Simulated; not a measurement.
**PF (triplet): one geometry, many settings at distance F1–P2 = 1.465 Å**

Aim: run PF (triplet) at one geometry under a spread of methods and options, and see what each costs and gives.

The runs use an electronic-structure code, Gaussian basis; the settings change from run to run.

21 further runs of the same task are left out: 3 for a known fault of the program, 14 that didn't finish, 4 set aside as unsound or not needed. Runs told in other sessions of the task aren't counted.

**1. What is computed**

The geometry derives from a PBE0/def2-TZVP stationary point (not a proven minimum). One bond is set to the value named and the two fragments are kept rigid.

2 atoms, charge 0, spin multiplicity 3.

Atoms are counted from 1 here; the program's logs count them from 0.

Bond lengths: F1–P2 1.465 Å.

As a file:

```xyz
2

F     0.0000    0.0000    0.0000
P     0.0000    0.0000    1.4650
```

**2. MRCISD+Q(relaxed)(4,3)/6-31G**

File in.yaml:

```yaml
crystal:
  periodic: [false, false, false]
  atoms:
    - {symbol: F, position_ang: [0.000000, 0.000000, 0.000000]}
    - {symbol: P, position_ang: [0.000000, 0.000000, 1.465000]}
basis:
  gaussian: {orbitals: 6-31G}
magnetization: {spin_polarized: false, initial_magnetization: 2}
correlation: {method: fic_mrcisd_q_relaxed, electrons: valence, active_space: {window: {electrons: 4, orbitals: 3}}}
accuracy: high
```

Launch:

```sh
> dft run in.yaml --threads 1 --pin off --events-out ev --progress --plain --max-ram 2393MiB
```

Output (excerpt; [...] marks lines left out):

```text
Functional definition: HF
  name "HF"
  cite "Fock, Z. Phys. 61, 126 (1930) doi:10.1007/BF01340294"
  parent pbe
[...]
400 factors; integrals over basis functions are off by at most 3.4e-9 eV
[...]
mean field -11974.28768428 eV, -440.0469559337 hartree, gradient 5.3e-8 eV, S^2 2.000000; 0 other end points of the search recorded, 0 dependent functions left out
reference -11974.28768428 eV, -440.0469559337 hartree; 13, 11 occupied and 9, 11 virtual orbitals, 400 factors
state -11974.28768428 eV, -440.0469559337 hartree
contracted CI cycle   1: correlation 0.00000000 eV, 0.0000000000 hartree, residual 2.12e1 eV
contracted CI cycle   2: correlation -3.85186299 eV, -0.1415533540 hartree, residual 3.12e0 eV
contracted CI cycle   3: correlation -4.00801916 eV, -0.1472919874 hartree, residual 1.11e0 eV
contracted CI cycle   4: correlation -4.02547036 eV, -0.1479333071 hartree, residual 2.57e-1 eV
contracted CI cycle   5: correlation -4.02691635 eV, -0.1479864463 hartree, residual 7.88e-2 eV
contracted CI cycle   6: correlation -4.02702335 eV, -0.1479903786 hartree, residual 2.51e-2 eV
contracted CI cycle   7: correlation -4.02703270 eV, -0.1479907222 hartree, residual 5.45e-3 eV
contracted CI cycle   8: correlation -4.02703326 eV, -0.1479907426 hartree, residual 1.83e-3 eV
contracted CI cycle   9: correlation -4.02703331 eV, -0.1479907446 hartree, residual 4.86e-4 eV
contracted CI cycle  10: correlation -4.02703332 eV, -0.1479907447 hartree, residual 1.29e-4 eV
contracted CI cycle  11: correlation -4.02703332 eV, -0.1479907447 hartree, residual 3.25e-5 eV
contracted CI cycle  12: correlation -4.02703332 eV, -0.1479907447 hartree, residual 6.90e-6 eV
contracted CI cycle  13: correlation -4.02703332 eV, -0.1479907447 hartree, residual 1.59e-6 eV
contracted CI cycle  14: correlation -4.02703332 eV, -0.1479907447 hartree, residual 3.97e-7 eV
state -11974.28768428 eV, -440.0469559337 hartree; corrected -11978.51733210 eV, -440.2023926239 hartree
WARN: 1 active orbitals are nearly empty or full. The corrections depend on them more than the energy does, and are more stable in an active space without them
Total energy: -11978.51733210 eV, -440.2023926239 hartree
```

It took 0.84 s on 1 thread of Arm Neoverse V2, shared host.

From the report: 2 determinants; active occupations 2.00, 1.00, 1.00. The report marks this result as in doubt.

**3. CCSD/aug-cc-pVDZ**

File in.yaml:

```yaml
crystal:
  periodic: [false, false, false]
  atoms:
    - {symbol: F, position_ang: [0.000000, 0.000000, 0.000000]}
    - {symbol: P, position_ang: [0.000000, 0.000000, 1.465000]}
basis:
  gaussian: {orbitals: aug-cc-pVDZ}
magnetization: {spin_polarized: false, initial_magnetization: 2}
hamiltonian: {xc: {name: PBE0}}
correlation: {method: ccsd, electrons: outside_noble_gas, diis_vectors: 2}
scf: {lower_state_search: light}
```

Same command.

Output (excerpt; [...] marks lines left out):

```text
Functional definition: PBE0
  name "PBE0"
  cite "Adamo & Barone, J. Chem. Phys. 110, 6158 (1999) doi:10.1063/1.478522"
  cite "Perdew, Burke & Ernzerhof, Phys. Rev. Lett. 77, 3865 (1996) doi:10.1103/PhysRevLett.77.3865"
  parent pbe
[...]
489 factors; integrals over basis functions are off by at most 1.3e-3 eV
[...]
mean field -11997.93206661 eV, -440.9158709573 hartree, gradient 1.2e-6 eV, S^2 2.000000; 0 other end points of the search recorded, 0 dependent functions left out
6 core orbitals not correlated: weight in the atoms' cores, before any rotation towards them, 1.000 or more for the frozen orbitals, at most 0.000 for the correlated occupied ones
reference -11976.93897676 eV, -440.1443891351 hartree; 7, 5 occupied and 37, 39 virtual orbitals, 489 factors
second order -8.01896881 eV of doubles, -0.27301744 eV of singles
cycle   1  -8.15298459 eV  change    1.3e-1 eV  update   8.5e-2
[...]
cycle  11  -8.44828221 eV  change   -4.5e-6 eV  update   6.2e-6
Total energy: -11985.38725897 eV, -440.4548577798 hartree
```

Run time: 1.7 s. Hardware: 1 thread of Arm Neoverse V2, shared host.

From the report: correlation -8.4483 eV; T1 0.015; largest double amplitude 0.04. The orbitals are Kohn-Sham ones, so correlation energy and T1 don't compare with those on Hartree-Fock orbitals.

**4. MP2 on ROHF/6-31G**

File in.yaml:

```yaml
crystal:
  periodic: [false, false, false]
  atoms:
    - {symbol: F, position_ang: [0.000000, 0.000000, 0.000000]}
    - {symbol: P, position_ang: [0.000000, 0.000000, 1.465000]}
basis:
  gaussian: {orbitals: 6-31G}
magnetization: {spin_polarized: false, initial_magnetization: 2}
correlation: {method: mp2, electrons: outside_noble_gas}
output: {forces: true}
```

Same command.

Output (excerpt; [...] marks lines left out):

```text
Functional definition: HF
  name "HF"
  cite "Fock, Z. Phys. 61, 126 (1930) doi:10.1007/BF01340294"
  parent pbe
[...]
215 factors; integrals over basis functions are off by at most 1.6e-4 eV
[...]
mean field -11974.28741419 eV, -440.0469460081 hartree, gradient 2.2e-6 eV, S^2 2.000000; 0 other end points of the search recorded, 0 dependent functions left out
[...]
6 core orbitals not correlated: weight in the atoms' cores, before any rotation towards them, 1.000 or more for the frozen orbitals, at most 0.000 for the correlated occupied ones
reference -11974.28741419 eV, -440.0469460081 hartree; 7, 5 occupied and 9, 11 virtual orbitals, 215 factors
second order -4.03255292 eV of doubles, -0.05278714 eV of singles
[...]
Total energy: -11978.37275425 eV, -440.1970794861 hartree
Atom 0 at     0.000000     0.000000     0.000000 Å, force    -0.000000    -0.000000   -13.610119 eV/Å
Atom 1 at     0.000000     0.000000     1.465000 Å, force     0.000000     0.000000    13.610119 eV/Å
Dipole moment:    -0.000000    -0.000000     0.202583 e Å
```

Run time: 0.18 s. Hardware: 1 thread of Arm Neoverse V2, shared host.

**5. NEVPT4(SD)(12,7)/6-31G**

in.yaml, as its differences from that of step 4:

```diff
@@ -8,3 +8,2 @@
 magnetization: {spin_polarized: false, initial_magnetization: 2}
-correlation: {method: mp2, electrons: outside_noble_gas}
-output: {forces: true}
+correlation: {method: fic_nevpt4_sd, electrons: outside_noble_gas, active_space: {window: {electrons: 12, orbitals: 7}, states: [{multiplicity: 3, weights: [1, 1, 1, 1]}]}}
```

The command is unchanged.

Output (excerpt; [...] marks lines left out):

```text
Functional definition: HF
  name "HF"
  cite "Fock, Z. Phys. 61, 126 (1930) doi:10.1007/BF01340294"
  parent pbe
[...]
393 factors; integrals over basis functions are off by at most 3.4e-8 eV
[...]
mean field -11974.28768426 eV, -440.0469559330 hartree, gradient 2.2e-6 eV, S^2 2.000000; 0 other end points of the search recorded, 0 dependent functions left out
reference -11974.28768426 eV, -440.0469559330 hartree; 13, 11 occupied and 9, 11 virtual orbitals, 393 factors
state -11973.94533652 eV, -440.0343748855 hartree
state -11967.28524868 eV, -439.7896211717 hartree
state -11967.28524868 eV, -439.7896211717 hartree
state -11964.12196871 eV, -439.6733727771 hartree
state -11973.94533652 eV, -440.0343748855 hartree; corrected -11978.46248813 eV, -440.2003771452 hartree
state -11967.28524868 eV, -439.7896211717 hartree; corrected -11971.66560171 eV, -439.9505961763 hartree
state -11967.28524868 eV, -439.7896211717 hartree; corrected -11971.66560171 eV, -439.9505961763 hartree
state -11964.12196871 eV, -439.6733727771 hartree; corrected -11968.45097648 eV, -439.8324608783 hartree
Total energy: -11972.56116701 eV, -439.9835075940 hartree
```

Run time: 1.1 s. Hardware: 1 thread of Arm Neoverse V2, shared host.

From the report: 8 determinants; active occupations (of the averaged states) 2.00, 2.00, 1.87, 1.87, 1.50, 1.38, 1.38.

**6. CCSD on UHF/6-31++G****

File in.yaml:

```yaml
crystal:
  periodic: [false, false, false]
  atoms:
    - {symbol: F, position_ang: [0.000000, 0.000000, 0.000000]}
    - {symbol: P, position_ang: [0.000000, 0.000000, 1.465000]}
basis:
  gaussian: {orbitals: "6-31++G**"}
magnetization: {spin_polarized: true, initial_magnetization: 2}
hamiltonian: {pseudopotentials: {relativity: scalar}}
correlation: {method: ccsd, electrons: valence}
scf: {lower_state_search: light}
```

The command is unchanged.

Output (excerpt; [...] marks lines left out):

```text
Functional definition: HF
  name "HF"
  cite "Fock, Z. Phys. 61, 126 (1930) doi:10.1007/BF01340294"
  parent pbe
[...]
349 factors; integrals over basis functions are off by at most 1.2e-3 eV
[...]
mean field -11998.89283004 eV, -440.9511783625 hartree, gradient 9.5e-6 eV, S^2 2.028324; 0 other end points of the search recorded, 0 dependent functions left out
6 core orbitals not correlated: weight in the atoms' cores, before any rotation towards them, 1.000 or more for the frozen orbitals, at most 0.000 for the correlated occupied ones
reference -11998.89283004 eV, -440.9511783625 hartree; 7, 5 occupied and 29, 31 virtual orbitals, 349 factors
second order -6.62615629 eV of doubles, -0.00000000 eV of singles
cycle   1  -6.75319622 eV  change   -1.3e-1 eV  update   7.6e-2
[...]
cycle  10  -7.03478477 eV  change    5.4e-6 eV  update   9.8e-6
Total energy: -12005.92761482 eV, -441.2097019345 hartree
Relativity: scalar
```

It took 0.51 s on 1 thread of Arm Neoverse V2, shared host.

From the report: ⟨S²⟩ of the determinant 2.028 (pure triplet: 2.00); correlation -7.0348 eV; T1 0.018; largest double amplitude 0.04.

**7. CCSD(T) on UHF/6-31G**

File in.yaml:

```yaml
crystal:
  periodic: [false, false, false]
  atoms:
    - {symbol: F, position_ang: [0.000000, 0.000000, 0.000000]}
    - {symbol: P, position_ang: [0.000000, 0.000000, 1.465000]}
basis:
  gaussian: {orbitals: 6-31G}
magnetization: {spin_polarized: true, initial_magnetization: 2}
correlation: {method: ccsd_t, electrons: all}
```

The command is unchanged.

Output (excerpt; [...] marks lines left out):

```text
Functional definition: HF
  name "HF"
  cite "Fock, Z. Phys. 61, 126 (1930) doi:10.1007/BF01340294"
  parent pbe
[...]
215 factors; integrals over basis functions are off by at most 1.6e-4 eV
[...]
mean field -11974.38580279 eV, -440.0505617224 hartree, gradient 2.0e-6 eV, S^2 2.013253; 0 other end points of the search recorded, 0 dependent functions left out
reference -11974.38580279 eV, -440.0505617224 hartree; 13, 11 occupied and 9, 11 virtual orbitals, 215 factors
second order -4.12167006 eV of doubles, -0.00000000 eV of singles
cycle   1  -4.06599036 eV  change    5.6e-2 eV  update   6.0e-2
[...]
cycle   9  -4.24007430 eV  change   -9.6e-6 eV  update   1.3e-5
perturbative correction -0.05585762 eV, -0.0020527297 hartree
Total energy: -11978.68173471 eV, -440.2084343086 hartree
```

Run time: 0.36 s. Hardware: 1 thread of Arm Neoverse V2, shared host.

From the report: ⟨S²⟩ of the determinant 2.013 (pure triplet: 2.00); correlation -4.2959 eV; T1 0.011; largest double amplitude 0.04.

**8. CASSCF(6,6)/6-31G**

File in.yaml:

```yaml
crystal:
  periodic: [false, false, false]
  atoms:
    - {symbol: F, position_ang: [0.000000, 0.000000, 0.000000]}
    - {symbol: P, position_ang: [0.000000, 0.000000, 1.465000]}
basis:
  gaussian: {orbitals: 6-31G}
magnetization: {spin_polarized: false, initial_magnetization: 2}
correlation: {active_space: {window: {electrons: 6, orbitals: 6}}}
output: {forces: true}
```

Same command.

Output:

```text
Functional definition: HF
  name "HF"
  cite "Fock, Z. Phys. 61, 126 (1930) doi:10.1007/BF01340294"
  parent pbe
  exchange = exact_x
  correlation = 0
215 factors; integrals over basis functions are off by at most 1.6e-4 eV
mean field evaluation 1: about -11973.4331 eV, gradient 1.6e1 eV
mean field evaluation 2: about -11973.5620 eV, gradient 1.6e1 eV
mean field evaluation 4: about -11974.2702 eV, gradient 1.9e0 eV
mean field evaluation 8: about -11974.2874 eV, gradient 7.2e-2 eV
mean field -11974.28741419 eV, -440.0469460081 hartree, gradient 2.2e-6 eV, S^2 2.000000; 0 other end points of the search recorded, 0 dependent functions left out
reference -11974.28741419 eV, -440.0469460081 hartree; 13, 11 occupied and 9, 11 virtual orbitals, 215 factors
state -11975.59987645 eV, -440.0951781063 hartree
the calculation of the forces begins
Total energy: -11975.59987645 eV, -440.0951781063 hartree
Atom 0 at     0.000000     0.000000     0.000000 Å, force    -0.000000     0.000000   -13.538760 eV/Å
Atom 1 at     0.000000     0.000000     1.465000 Å, force     0.000000    -0.000000    13.538760 eV/Å
Dipole moment:    -0.000000    -0.000000     0.230282 e Å
```

Run time: 0.6 s. Hardware: 1 thread of Arm Neoverse V2, shared host.

From the report: 400 determinants; active occupations 1.99, 1.98, 1.00, 1.00, 0.02, 0.01.

**9. CCSDT(Q) on ROHF/6-31G**

in.yaml, as its differences from that of step 8:

```diff
@@ -8,3 +8,3 @@
 magnetization: {spin_polarized: false, initial_magnetization: 2}
-correlation: {active_space: {window: {electrons: 6, orbitals: 6}}}
-output: {forces: true}
+correlation: {method: ccsdt_q, electrons: outside_noble_gas}
+accuracy: high
```

Same command.

Output (excerpt; [...] marks lines left out):

```text
Functional definition: HF
  name "HF"
  cite "Fock, Z. Phys. 61, 126 (1930) doi:10.1007/BF01340294"
  parent pbe
[...]
400 factors; integrals over basis functions are off by at most 3.4e-9 eV
[...]
mean field -11974.28768428 eV, -440.0469559337 hartree, gradient 5.3e-8 eV, S^2 2.000000; 0 other end points of the search recorded, 0 dependent functions left out
[...]
6 core orbitals not correlated: weight in the atoms' cores, before any rotation towards them, 1.000 or more for the frozen orbitals, at most 0.000 for the correlated occupied ones
reference -11974.28768428 eV, -440.0469559337 hartree; 7, 5 occupied and 9, 11 virtual orbitals, 400 factors
second order -4.03262775 eV of doubles, -0.05278602 eV of singles
cycle   1  -4.04868093 eV  change    3.8e-2 eV  update   6.6e-2
[...]
cycle  22  -4.28283143 eV  change  -1.2e-10 eV  update  3.9e-10
perturbative correction -0.00897717 eV, -0.0003299049 hartree
Total energy: -11978.57949288 eV, -440.2046769905 hartree
```

Run time: 4.1 s. Hardware: 1 thread of Arm Neoverse V2, shared host.

From the report: correlation -4.2918 eV; T1 0.018; largest double amplitude 0.04.

**10. CCSDT(Q)/6-31G**

File in.yaml:

```yaml
crystal:
  periodic: [false, false, false]
  atoms:
    - {symbol: F, position_ang: [0.000000, 0.000000, 0.000000]}
    - {symbol: P, position_ang: [0.000000, 0.000000, 1.465000]}
basis:
  gaussian: {orbitals: 6-31G, fitting: {mean_field: def2-universal-jkfit}}
magnetization: {spin_polarized: true, initial_magnetization: 2}
hamiltonian: {xc: {name: B3LYP}}
correlation: {method: ccsdt_q, electrons: outside_noble_gas}
output: {forces: true}
```

The command is unchanged.

Output (excerpt; [...] marks lines left out):

```text
Functional definition: B3LYP
  name "B3LYP"
  cite "Stephens, Devlin, Chabalowski & Frisch, J. Phys. Chem. 98, 11623 (1994) doi:10.1021/j100096a001"
  cite "Becke, Phys. Rev. A 38, 3098 (1988) doi:10.1103/PhysRevA.38.3098"
  cite "Lee, Yang & Parr, Phys. Rev. B 37, 785 (1988) doi:10.1103/PhysRevB.37.785"
  cite "Vosko, Wilk & Nusair, Can. J. Phys. 58, 1200 (1980) doi:10.1139/p80-159"
[...]
205 factors; integrals over basis functions are off by at most 2.9e-3 eV
[...]
mean field -12001.63750806 eV, -441.0520434191 hartree, gradient 1.9e-6 eV, S^2 2.002544; 0 other end points of the search recorded, 0 dependent functions left out
6 core orbitals not correlated: weight in the atoms' cores, before any rotation towards them, 1.000 or more for the frozen orbitals, at most 0.000 for the correlated occupied ones
reference -11974.01893501 eV, -440.0370795802 hartree; 7, 5 occupied and 9, 11 virtual orbitals, 205 factors
second order -4.30605343 eV of doubles, -0.23778920 eV of singles
cycle   1  -4.22018026 eV  change    3.1e-1 eV  update   7.2e-2
[...]
cycle  13  -4.49769372 eV  change   -8.7e-7 eV  update   9.6e-7
perturbative correction -0.01231607 eV, -0.0004526074 hartree
[...]
Total energy: -11978.52894481 eV, -440.2028193833 hartree
Atom 0 at     0.000000     0.000000     0.000000 Å, force     0.000000     0.000000   -13.697591 eV/Å
Atom 1 at     0.000000     0.000000     1.465000 Å, force    -0.000000    -0.000000    13.697591 eV/Å
Dipole moment:     0.000000    -0.000000     0.200933 e Å
```

Run time: 14 s. Hardware: 1 thread of Arm Neoverse V2, shared host; peak memory 0.29 GiB.

From the report: ⟨S²⟩ of the determinant 2.003 (pure triplet: 2.00); correlation -4.5100 eV; T1 0.016; largest double amplitude 0.04. The orbitals are Kohn-Sham ones, so correlation energy and T1 don't compare with those on Hartree-Fock orbitals.

**11. The runs in one table**

Where basis and cores are those of an earlier FCI/6-31G run (-11978.5795 eV), and the records show the same count of frozen orbitals and kind of state, the miss against it is given; a blank cell means that this couldn't be shown. † marks a result that the program doubts.

| level | correlated | functions | energy (eV) | from FCI (meV) | time |
| --- | --- | --- | --- | --- | --- |
| MRCISD+Q(relaxed)(4,3)/6-31G † | valence | 22 | -11978.5173 |  | 0.84 s |
| CCSD/aug-cc-pVDZ (on PBE0 orbitals) | outside noble gas | 50 | -11985.3873 |  | 1.7 s |
| MP2 on ROHF/6-31G | outside noble gas | 22 | -11978.3728 | 206.8 | 0.18 s |
| NEVPT4(SD)(12,7)/6-31G (mean of several states) | outside noble gas | 22 | -11972.5612 |  | 1.1 s |
| CCSD on UHF/6-31++G** (relativity set) | valence | 42 | -12005.9276 |  | 0.51 s |
| CCSD(T) on UHF/6-31G | all | 22 | -11978.6817 |  | 0.36 s |
| CASSCF(6,6)/6-31G |  | 22 | -11975.5999 | 2979.7 | 0.6 s |
| CCSDT(Q) on ROHF/6-31G | outside noble gas | 22 | -11978.5795 | 0.0 | 4.1 s |
| CCSDT(Q)/6-31G (on B3LYP orbitals) | outside noble gas | 22 | -11978.5289 | 50.6 | 14 s |

**12. Outcome**

| quantity | value |
| --- | --- |
| runs | 9 |
| quickest | MP2 on ROHF/6-31G, 0.18 s |
| slowest | CCSDT(Q)/6-31G (on B3LYP orbitals), 14 s |

Total energies in different bases, with other cores or another treatment of relativity can't be set against each other. CCSDT(Q)/6-31G (on B3LYP orbitals) took 78 times as long as MP2 on ROHF/6-31G; the jobs differ in more than the method. Among the correlated runs with a miss given, it spans +0 to +207 meV. Hartree-Fock, CASSCF and CASCI lack dynamic correlation by design. Cores frozen from Kohn-Sham orbitals shift the total energy.
